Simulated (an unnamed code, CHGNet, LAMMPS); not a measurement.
# Wurtzite GaN: properties by level of theory

Reference values: lattice constant a 3.189 Å (measured, room temperature, no zero-point or thermal correction; as tabulated in Lucero et al. (2012), arXiv:1111.4515); lattice parameter c 5.185 Å (measured, room temperature, not corrected to a static lattice; as tabulated in Lucero et al. (2012), arXiv:1111.4515); elastic constant C11 390 GPa (measured, temperature not stated, not corrected to a static lattice, our sources range from 359 to 390; as tabulated in Oses et al. (2018), arXiv:1811.08464); elastic constant C44 105 GPa (measured, temperature not stated, no zero-point or thermal correction, our sources range from 98.0 to 105; as tabulated in Oses et al. (2018), arXiv:1811.08464); Voigt–Reuss–Hill shear modulus 120 GPa (measured, temperature not stated, no zero-point or thermal correction, Hill average of measured single-crystal constants; as tabulated in Oses et al. (2018), arXiv:1811.08464).

```tsv
level (code)	lattice parameter a (Å)	lattice parameter c (Å)	elastic constant C11 (GPa)	elastic constant C44 (GPa)	polycrystal shear modulus (GPa)
ionic model zapol1997 (shell model, LAMMPS)	3.227	5.159	387	115	116
Stillinger–Weber GaN.sw (LAMMPS)	3.191	5.210	353	97.1	106
CHGNet-r²SCAN	3.197	5.162	264	46.3	51.1
PBEsol (unnamed code)	___	5.185	___	___	107
Hartree–Fock (unnamed code)	3.191	___	___	123	140
```

**Question.** Fill in the missing entries.

**Answer.** 
- PBEsol (unnamed code), lattice parameter a (Å): 3.183
- PBEsol (unnamed code), elastic constant C11 (GPa): 344
- PBEsol (unnamed code), elastic constant C44 (GPa): 91.5
- Hartree–Fock (unnamed code), lattice parameter c (Å): 5.173
- Hartree–Fock (unnamed code), elastic constant C11 (GPa): 424

Differences from the reference values (errors of the level alone only where the reference is corrected to a static lattice):

```csv
level,lattice constant a (%),lattice parameter c (%),elastic constant C11 (%),elastic constant C44 (%),Voigt–Reuss–Hill shear modulus (%)
ionic model zapol1997,+1.19,-0.50,-0.8,+9.5,-3.3
Stillinger–Weber GaN.sw,+0.06,+0.48,-9.5,-7.5,-11.7
CHGNet-r²SCAN,+0.25,-0.44,-32,-56,-57
PBEsol,-0.19,0.00,-11.8,-12.9,-10.8
Hartree–Fock,+0.06,-0.23,+8.7,+17.1,+16.7
```

Nearest: lattice constant a, not ranked (reference at room or unstated temperature); lattice parameter c, not ranked (reference at room or unstated temperature); elastic constant C11, not ranked (reference at room or unstated temperature); elastic constant C44, not ranked (reference at room or unstated temperature); Voigt–Reuss–Hill shear modulus, not ranked (reference at room or unstated temperature).

Empirical potentials (Stillinger–Weber GaN.sw, ionic model zapol1997) are fitted to chosen data: where that held the value shown, agreement is built in, and what lay outside the fit can be far off. Machine-learned potentials (CHGNet-r²SCAN) are trained on DFT data: a solid inside that data is no test of them.

The unnamed code's density-functional and Hartree–Fock values are scalar-relativistic unless marked +SOC, with PAW data made under PBE.

Differences are worked out from the printed values.

The computed numbers hold no vibrational or temperature effects.
